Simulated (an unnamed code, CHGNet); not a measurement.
Antifluorite Mg2Si, enthalpy of formation

Reference value: -0.269 eV/atom (measured, 298 K, copied from a table, unchecked, no zero-point or thermal correction; as tabulated in Wang et al. (2021), doi:10.1038/s41598-021-94550-5).

```json
[
 {"level (code)": "CHGNet 0.3.0", "value (eV/atom)": "-0.057"},
 {"level (code)": "LDA (unnamed code)", "value (eV/atom)": "___"},
 {"level (code)": "PBE (unnamed code)", "value (eV/atom)": "-0.159"},
 {"level (code)": "PBEsol (unnamed code)", "value (eV/atom)": "-0.157"},
 {"level (code)": "revPBE (unnamed code)", "value (eV/atom)": "-0.157"},
 {"level (code)": "PBE-D3(BJ) (unnamed code)", "value (eV/atom)": "-0.162"},
 {"level (code)": "PBE-D4 (unnamed code)", "value (eV/atom)": "___"},
 {"level (code)": "PBEsol-D3(BJ) (unnamed code)", "value (eV/atom)": "-0.163"},
 {"level (code)": "B3LYP (VWN-RPA form) (unnamed code)", "value (eV/atom)": "-0.269"},
 {"level (code)": "HSE06 (unnamed code)", "value (eV/atom)": "___"},
 {"level (code)": "PBE0 (unnamed code)", "value (eV/atom)": "-0.197"},
 {"level (code)": "Hartree–Fock (unnamed code)", "value (eV/atom)": "___"}
]
```

**Question.** Fill in the missing entries.

**Answer.** 
- LDA (unnamed code), value (eV/atom): -0.173
- PBE-D4 (unnamed code), value (eV/atom): -0.213
- HSE06 (unnamed code), value (eV/atom): -0.189
- Hartree–Fock (unnamed code), value (eV/atom): -0.364

Differences against the reference: CHGNet 0.3.0 +0.212 eV/atom, LDA +0.096 eV/atom, PBE +0.110 eV/atom, PBEsol +0.112 eV/atom, revPBE +0.112 eV/atom, PBE-D3(BJ) +0.107 eV/atom, PBE-D4 +0.056 eV/atom, PBEsol-D3(BJ) +0.106 eV/atom, B3LYP (VWN-RPA form) 0.000 eV/atom, HSE06 +0.080 eV/atom, PBE0 +0.072 eV/atom, Hartree–Fock -0.095 eV/atom.

Once the reference is moved by up to 0.100 eV/atom (a margin picked here for doubts on the reference and the settings, and for temperature and zero-point motion) and values within 0.010 eV/atom count as equal, the nearest can be B3LYP (VWN-RPA form) (0.000 eV/atom), PBE-D4 (+0.056 eV/atom), PBE0 (+0.072 eV/atom), HSE06 (+0.080 eV/atom), Hartree–Fock (-0.095 eV/atom), LDA (+0.096 eV/atom), PBEsol-D3(BJ) (+0.106 eV/atom), PBE-D3(BJ) (+0.107 eV/atom), PBE (+0.110 eV/atom), PBEsol (+0.112 eV/atom) or revPBE (+0.112 eV/atom).

The measured value isn't corrected to a static lattice, so vibrations enter the comparison.  CHGNet 0.3.0: the energies of CHGNet 0.3.0 can hold anion corrections fitted to measured formation enthalpies. PBE-D4: a distance lies near a switch of the dispersion term, which can move the cell. HSE06: exact exchange on metals is sensitive to the k mesh and can open a false gap. HSE06: the run warned that the count of filled bands differs between k points. Each level is taken at its own relaxed cell. Cutoffs and k meshes differ between the levels. The unnamed code's density-functional and Hartree–Fock values are scalar-relativistic unless marked +SOC, with PAW data made under PBE.

Machine-learned potentials (CHGNet 0.3.0) are trained on DFT data: a solid inside that data is no test of them.

Differences are worked out from the printed values.
